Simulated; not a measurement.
Bi2Se3 in space group R-3m (No. 166; Bi on 6c, Se on 3a, Se on 6c), DFT-r²SCAN+D4 with PAW potentials, all energies at zero smearing, with the estimated change up to a 700 eV cutoff added, with one set of potentials and settings (totals compare only within such a set). Cell of 5 atoms (2 Bi, 3 Se): -41259.370 eV.

```json
[
 {"element": "Bi", "reference phase": "R-3m, 2 atoms in the cell", "E (eV/atom)": "-12411.2119"},
 {"element": "Se", "reference phase": "P3_121, 3 atoms in the cell", "E (eV/atom)": "-5478.2513"}
]
```

Formation energy per atom, worked out: (-41259.370 − 2×(-12411.2119) − 3×(-5478.2513))/5 = -0.438 eV/atom (-42 kJ per mol of atoms), at 0 K, without zero-point energy or fitted corrections.

Measured, for comparison: ΔH_f (eV/atom) -0.29 [room temperature; 298 K; as given in Amanda Wang, Ryan Kingsbury, Matthew McDermott et al., Scientific Reports (2021), doi:10.1038/s41598-021-94550-5] against -0.44. The calculation is for a static lattice.

The cell was relaxed with r²SCAN+D4 under the symmetry of its start. The references are the lowest solids computed at this level, not always the standard phases. Scalar-relativistic: spin–orbit coupling is off unless named, which matters more the heavier the elements.

Potentials: the later of the program's two PAW sets.
